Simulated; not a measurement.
# AlH₂+ (triplet): one geometry, many settings at distance Al1–H2 = 2.118 Å

What do other methods and options give for AlH₂+ (triplet) at this geometry, and how long do they take?

The runs use an electronic-structure code, Gaussian basis; the settings change from run to run.

19 further runs of the same task are left out: 4 for a known fault of the program, 9 that didn't finish, 6 set aside as unsound or not needed.

## Step 1: What is computed

The geometry derives from a PBE0/def2-TZVP stationary point (not a proven minimum). One bond is set to the value named and the two fragments are kept rigid.

3 atoms, charge 1, spin multiplicity 3.

Atoms are counted from 1 here; the program's logs count them from 0.

Bond lengths: Al1–H3 1.722 Å.

## Step 2: CCSD on UHF/def2-SVPD

Input file in.yaml:

```yaml
crystal:
  periodic: [false, false, false]
  atoms:
    - {symbol: Al, position_ang: [0.000000, -0.007186, -0.113827]}
    - {symbol: H, position_ang: [0.000000, 1.099131, 1.692270]}
    - {symbol: H, position_ang: [0.000000, -0.906765, 1.354764]}
basis:
  gaussian: {orbitals: def2-SVPD}
total_charge: 1
magnetization: {spin_polarized: true, initial_magnetization: 2}
correlation: {method: ccsd, electrons: all}
```

Run with:

```console
$ dft run in.yaml --threads 1 --pin off --events-out ev --progress --plain --max-ram 2393MiB
```

The log of the run:

```text
Functional definition: HF
  name "HF"
  cite "Fock, Z. Phys. 61, 126 (1930) doi:10.1007/BF01340294"
  parent pbe
  exchange = exact_x
  correlation = 0
370 factors; integrals over basis functions are off by at most 1.1e-3 eV
mean field evaluation 1: about -6600.9224 eV, gradient 6.2e0 eV
mean field evaluation 2: about -6600.9232 eV, gradient 6.2e0 eV
mean field evaluation 4: about -6601.6301 eV, gradient 9.7e-1 eV
mean field evaluation 8: about -6601.6597 eV, gradient 7.3e-3 eV
mean field evaluation 16: about -6601.6597 eV, gradient 2.6e-6 eV
mean field -6601.65965441 eV, -242.6065175341 hartree, gradient 2.6e-6 eV, S^2 2.044159; 0 other end points of the search recorded, 0 dependent functions left out
reference -6601.65965441 eV, -242.6065175341 hartree; 8, 6 occupied and 32, 34 virtual orbitals, 370 factors
second order -1.12492005 eV of doubles, -0.00000000 eV of singles
cycle   1  -1.36414838 eV  change   -2.4e-1 eV  update   5.3e-2
cycle   2  -1.53451911 eV  change   -1.7e-1 eV  update   2.9e-2
cycle   3  -1.55419405 eV  change   -2.0e-2 eV  update   1.1e-2
cycle   4  -1.56146586 eV  change   -7.3e-3 eV  update   4.3e-3
cycle   5  -1.56241893 eV  change   -9.5e-4 eV  update   2.2e-3
cycle   6  -1.56281149 eV  change   -3.9e-4 eV  update   9.1e-4
cycle   7  -1.56315729 eV  change   -3.5e-4 eV  update   3.0e-4
cycle   8  -1.56298757 eV  change    1.7e-4 eV  update   9.3e-5
cycle   9  -1.56302046 eV  change   -3.3e-5 eV  update   3.8e-5
cycle  10  -1.56302952 eV  change   -9.1e-6 eV  update   1.5e-5
Total energy: -6603.22268393 eV, -242.6639578094 hartree
```

Run time: 0.87 s. Hardware: 1 thread of Intel Xeon Platinum 8259CL at 2.50GHz, shared host.

From the report: ⟨S²⟩ of the determinant 2.044 (pure triplet: 2.00); correlation -1.5630 eV; T1 0.015; largest double amplitude 0.06.

## Step 3: CCSD/cc-pVTZ-DK

in.yaml: that of step 2 with these lines changed.

```diff
@@ -7,5 +7,7 @@
 basis:
-  gaussian: {orbitals: def2-SVPD}
+  gaussian: {orbitals: cc-pVTZ-DK}
 total_charge: 1
 magnetization: {spin_polarized: true, initial_magnetization: 2}
-correlation: {method: ccsd, electrons: all}
+hamiltonian: {xc: {name: PBE0}}
+correlation: {method: ccsd, electrons: valence}
+scf: {lower_state_search: light}
```

The command is unchanged.

The log of the run, cut to the lines that bear on the results:

```text
Functional definition: PBE0
  name "PBE0"
  cite "Adamo & Barone, J. Chem. Phys. 110, 6158 (1999) doi:10.1063/1.478522"
  cite "Perdew, Burke & Ernzerhof, Phys. Rev. Lett. 77, 3865 (1996) doi:10.1103/PhysRevLett.77.3865"
  parent pbe
[...]
366 factors; integrals over basis functions are off by at most 1.0e-3 eV
[...]
mean field -6626.41039210 eV, -243.5160903672 hartree, gradient 9.8e-6 eV, S^2 2.015158; 0 other end points of the search recorded, 0 dependent functions left out
5 core orbitals not correlated: weight in the atoms' cores, before any rotation towards them, 1.000 or more for the frozen orbitals, at most 0.000 for the correlated occupied ones
reference -6615.70503480 eV, -243.1226757430 hartree; 3, 1 occupied and 54, 56 virtual orbitals, 366 factors
second order -1.17016345 eV of doubles, -0.09117100 eV of singles
cycle   1  -1.47989357 eV  change   -2.2e-1 eV  update   4.6e-2
[...]
cycle  11  -1.62040769 eV  change    9.0e-8 eV  update   4.1e-6
Total energy: -6617.32544249 eV, -243.1822246273 hartree
Relativity: scalar
```

Wall time 1.8 s (1 thread of Intel Xeon Platinum 8259CL at 2.50GHz, shared host).

From the report: ⟨S²⟩ of the determinant 2.015 (pure triplet: 2.00); correlation -1.6204 eV; T1 0.016; largest double amplitude 0.07. The orbitals are Kohn-Sham ones, so correlation energy and T1 don't compare with those on Hartree-Fock orbitals.

## Step 4: NEVPT2(6,4)/STO-3G

Input file in.yaml:

```yaml
crystal:
  periodic: [false, false, false]
  atoms:
    - {symbol: Al, position_ang: [0.000000, -0.007186, -0.113827]}
    - {symbol: H, position_ang: [0.000000, 1.099131, 1.692270]}
    - {symbol: H, position_ang: [0.000000, -0.906765, 1.354764]}
basis:
  gaussian: {orbitals: STO-3G}
total_charge: 1
magnetization: {spin_polarized: false, initial_magnetization: 2}
correlation: {method: sc_nevpt2, electrons: all, active_space: {window: {electrons: 6, orbitals: 4}}}
output: {forces: true}
```

The command is unchanged.

The log of the run, cut to the lines that bear on the results:

```text
Functional definition: HF
  name "HF"
  cite "Fock, Z. Phys. 61, 126 (1930) doi:10.1007/BF01340294"
  parent pbe
[...]
115 factors; integrals over basis functions are off by at most 6.1e-5 eV
[...]
mean field -6525.91917633 eV, -239.8231063032 hartree, gradient 8.2e-7 eV, S^2 2.000000; 0 other end points of the search recorded, 0 dependent functions left out
reference -6525.91917633 eV, -239.8231063032 hartree; 8, 6 occupied and 3, 5 virtual orbitals, 115 factors
state -6525.91957509 eV, -239.8231209573 hartree
state -6525.91957509 eV, -239.8231209573 hartree; corrected -6526.42595004 eV, -239.8417298936 hartree
WARN: 2 active orbitals are nearly empty or full. The corrections depend on them more than the energy does, and are more stable in an active space without them
[...]
Total energy: -6526.42595004 eV, -239.8417298936 hartree
Atom 0 at     0.000000    -0.007186    -0.113827 Å, force    -0.000000    -0.923168     2.190726 eV/Å
Atom 1 at     0.000000     1.099131     1.692270 Å, force     0.000000     0.274296    -0.260426 eV/Å
Atom 2 at     0.000000    -0.906765     1.354764 Å, force     0.000000     0.648872    -1.930301 eV/Å
Dipole moment:     0.000000     0.055783    -0.241808 e Å
```

Wall time 0.18 s (1 thread of Intel Xeon Platinum 8259CL at 2.50GHz, shared host).

From the report: 16 determinants; active occupations 2.00, 2.00, 1.00, 1.00. The report marks this result as in doubt.

## Step 5: HF/def2-mTZVP

Input file in.yaml:

```yaml
crystal:
  periodic: [false, false, false]
  atoms:
    - {symbol: Al, position_ang: [0.000000, -0.007186, -0.113827]}
    - {symbol: H, position_ang: [0.000000, 1.099131, 1.692270]}
    - {symbol: H, position_ang: [0.000000, -0.906765, 1.354764]}
basis:
  gaussian: {orbitals: def2-mTZVP}
total_charge: 1
magnetization: {spin_polarized: false, initial_magnetization: 2}
hamiltonian: {xc: hf}
output: {forces: true, orbitals: {seedname: orbitals}}
```

The command is unchanged.

The log of the run, cut to the lines that bear on the results:

```text
Functional definition: HF
  name "HF"
  cite "Fock, Z. Phys. 61, 126 (1930) doi:10.1007/BF01340294"
  parent pbe
[...]
266 factors; integrals over basis functions are off by at most 5.0e-4 eV
[...]
mean field -6603.49413215 eV, -242.6739333473 hartree, gradient 1.9e-5 eV, S^2 2.000000; 0 other end points of the search recorded, 0 dependent functions left out
[...]
reference -6603.49413215 eV, -242.6739333473 hartree; 8, 6 occupied and 20, 22 virtual orbitals, 266 factors
Total energy: -6603.49413215 eV, -242.6739333473 hartree
Atom 0 at     0.000000    -0.007186    -0.113827 Å, force     0.000000    -0.812068     1.479551 eV/Å
Atom 1 at     0.000000     1.099131     1.692270 Å, force     0.000000     0.312272    -0.016443 eV/Å
Atom 2 at     0.000000    -0.906765     1.354764 Å, force    -0.000000     0.499796    -1.463108 eV/Å
Dipole moment:     0.000000     0.116651    -0.182300 e Å
```

Wall time 0.21 s (1 thread of Intel Xeon Platinum 8259CL at 2.50GHz, shared host).

## Step 6: BCCD on UHF/def2-SVPD

Input file in.yaml:

```yaml
crystal:
  periodic: [false, false, false]
  atoms:
    - {symbol: Al, position_ang: [0.000000, -0.007186, -0.113827]}
    - {symbol: H, position_ang: [0.000000, 1.099131, 1.692270]}
    - {symbol: H, position_ang: [0.000000, -0.906765, 1.354764]}
basis:
  gaussian: {orbitals: def2-SVPD}
total_charge: 1
magnetization: {spin_polarized: true, initial_magnetization: 2}
correlation: {method: bccd, electrons: outside_noble_gas}
scf: {lower_state_search: full}
```

Same command.

The log of the run, cut to the lines that bear on the results:

```text
Functional definition: HF
  name "HF"
  cite "Fock, Z. Phys. 61, 126 (1930) doi:10.1007/BF01340294"
  parent pbe
[...]
370 factors; integrals over basis functions are off by at most 1.1e-3 eV
[...]
mean field -6601.65965441 eV, -242.6065175341 hartree, gradient 2.6e-6 eV, S^2 2.044159; 4 other end points of the search recorded, 0 dependent functions left out
5 core orbitals not correlated: weight in the atoms' cores, before any rotation towards them, 1.000 or more for the frozen orbitals, at most 0.000 for the correlated occupied ones
reference -6601.65965441 eV, -242.6065175341 hartree; 3, 1 occupied and 32, 34 virtual orbitals, 370 factors
second order -0.89093688 eV of doubles, -0.00000000 eV of singles
cycle   1  -1.14200091 eV  change   -2.5e-1 eV  update   5.4e-2
[...]
cycle  12  -1.32663749 eV  change   -1.2e-6 eV  update   2.3e-6
Total energy: -6602.98629191 eV, -242.6552705628 hartree
```

Run time: 0.96 s. Hardware: 1 thread of Intel Xeon Platinum 8259CL at 2.50GHz, shared host.

From the report: ⟨S²⟩ of the determinant 2.044 (pure triplet: 2.00); correlation -1.3266 eV; largest double amplitude 0.07.

## Step 7: CCSDT(Q)/B on ROHF/def2-SVPD

in.yaml: that of step 6 with these lines changed.

```diff
@@ -9,4 +9,3 @@
 total_charge: 1
-magnetization: {spin_polarized: true, initial_magnetization: 2}
-correlation: {method: bccd, electrons: outside_noble_gas}
-scf: {lower_state_search: full}
+magnetization: {spin_polarized: false, initial_magnetization: 2}
+correlation: {method: ccsdt_q_b, electrons: outside_noble_gas}
```

Same command.

The log of the run, cut to the lines that bear on the results:

```text
Functional definition: HF
  name "HF"
  cite "Fock, Z. Phys. 61, 126 (1930) doi:10.1007/BF01340294"
  parent pbe
[...]
631 factors; integrals over basis functions are off by at most 1.9e-7 eV
[...]
mean field -6601.43447124 eV, -242.5982422050 hartree, gradient 1.1e-6 eV, S^2 2.000000; 0 other end points of the search recorded, 0 dependent functions left out
5 core orbitals not correlated: weight in the atoms' cores, before any rotation towards them, 1.000 or more for the frozen orbitals, at most 0.000 for the correlated occupied ones
reference -6601.43447124 eV, -242.5982422050 hartree; 3, 1 occupied and 32, 34 virtual orbitals, 631 factors
second order -0.98240400 eV of doubles, -0.08958574 eV of singles
cycle   1  -1.33172137 eV  change   -2.6e-1 eV  update   5.9e-2
[...]
cycle  15  -1.59093694 eV  change   -3.2e-7 eV  update   2.1e-7
perturbative correction -0.00028796 eV, -0.0000105824 hartree
Total energy: -6603.02569614 eV, -242.6567186416 hartree
```

Wall time 3.8 s (1 thread of Intel Xeon Platinum 8259CL at 2.50GHz, shared host).

From the report: correlation -1.5912 eV; T1 0.060; largest double amplitude 0.07.

## Step 8: The runs in one table

 † marks a result that the program doubts.

```
                             level         correlated  functions  energy (eV)    time
             CCSD on UHF/def2-SVPD                all         40   -6603.2227  0.87 s
CCSD/cc-pVTZ-DK (on PBE0 orbitals)            valence         62   -6617.3254   1.8 s
              NEVPT2(6,4)/STO-3G †                all         11   -6526.4260  0.18 s
                     HF/def2-mTZVP                            28   -6603.4941  0.21 s
             BCCD on UHF/def2-SVPD  outside noble gas         40   -6602.9863  0.96 s
      CCSDT(Q)/B on ROHF/def2-SVPD  outside noble gas         40   -6603.0257   3.8 s
```

## Step 9: What came out

| quantity | value |
| --- | --- |
| runs | 6 |
| quickest | NEVPT2(6,4)/STO-3G †, 0.18 s |
| slowest | CCSDT(Q)/B on ROHF/def2-SVPD, 3.8 s |

In words: Total energies in different bases, with other cores or another treatment of relativity can't be set against each other. CCSDT(Q)/B on ROHF/def2-SVPD took 21 times as long as NEVPT2(6,4)/STO-3G †; the jobs differ in more than the method.
